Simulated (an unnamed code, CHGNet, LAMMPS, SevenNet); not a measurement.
fcc Pt, elastic constant C44

Reference value: 77.4 GPa (measured, 0 K, low-temperature values given for 0 K; zero-point effects included; as tabulated in Li et al. (2021), arXiv:2102.01972).

Q: What do Lennard-Jones jacobson2022, Morse jacobson2022, CHGNet 0.3.0, SevenNet-l3i5, LDA, PBE, PBEsol, r²SCAN, HSE06 give, and how far is each from the reference?

A: 
```
level (code)                         value (GPa)  cell (Å³/atom)  difference (%)
-----------------------------------  -----------  --------------  --------------
Lennard-Jones jacobson2022 (LAMMPS)          400           15.05            +417
Morse jacobson2022 (LAMMPS)                  236           15.06            +205
CHGNet 0.3.0                                46.4           15.72             -40
SevenNet-l3i5                               77.4           15.73             0.0
LDA (unnamed code)                                80.2           14.76            +3.6
PBE (unnamed code)                                61.7           15.64             -20
PBEsol (unnamed code)                             76.3           15.04            -1.4
r²SCAN (unnamed code)                             58.7           15.29             -24
HSE06 (unnamed code)                              39.5           15.12             -49
```

Once the reference is moved by up to 5.0 % (a margin picked here for doubts on the reference and the settings, and for temperature and zero-point motion) and values within 1.7 % count as equal, the nearest can be SevenNet-l3i5 (0.0 %), PBEsol (-1.4 %) or LDA (+3.6 %). Of all the levels shown, Lennard-Jones jacobson2022 (+417 %) misses by most. Within 10 %: SevenNet-l3i5, LDA, PBEsol.

The reference isn't brought to a static lattice, while the calculations are for one, so the differences are not the levels' errors alone. The crystal itself was run without spin with LDA, PBE, PBEsol, r²SCAN, HSE06; a magnetic state was not tried in these runs. Density-functional levels without +SOC have no spin–orbit coupling. HSE06 was run on a 14×14×14 k mesh, the other functionals on 28×28×28. Hybrids on metals are sensitive to the mesh, and so is this shear constant, so the HSE06 difference may be partly the mesh's and is no verdict on the functional. HSE06: the run warned that the count of filled bands differs between k points. Each level is taken at its own relaxed cell. Cutoffs and k meshes differ between the levels. The unnamed code's density-functional and Hartree–Fock values are scalar-relativistic unless marked +SOC, with PAW data made under PBE.

Empirical potentials (Lennard-Jones jacobson2022, Morse jacobson2022) are fitted to chosen data: where that held the value shown, agreement is built in, and what lay outside the fit can be far off. Machine-learned potentials (CHGNet 0.3.0, SevenNet-l3i5) are trained on PBE and PBE+U data. PBE itself gives 61.7 GPa here, so SevenNet-l3i5's match with the measured value is a departure from the level it was trained on, not a sign of higher accuracy.

Differences are worked out from the printed values.

The unnamed code is an electronic-structure program.
